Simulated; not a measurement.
Question: Ca (fcc (Cu type), space group No. 225) is relaxed with DFT-PBE+D3(BJ) with PAW potentials. What lattice parameters of the conventional cell result?

Answer: a = 5.435 Å.

Measured, for comparison: a (Å) 5.553 [static lattice; 0 K; as given in Gábor I. Csonka, John P. Perdew, Adrienn Ruzsinszky et al., Physical Review B (2009), arXiv:0903.4037] against 5.435. The calculation is for a static lattice.

Space group Fm-3m (fcc (Cu type)). The PBE+D3(BJ) relaxation kept the symmetry of its start. The pairwise dispersion correction was not fitted to metals.

Potentials: the earlier of the program's two PAW sets.
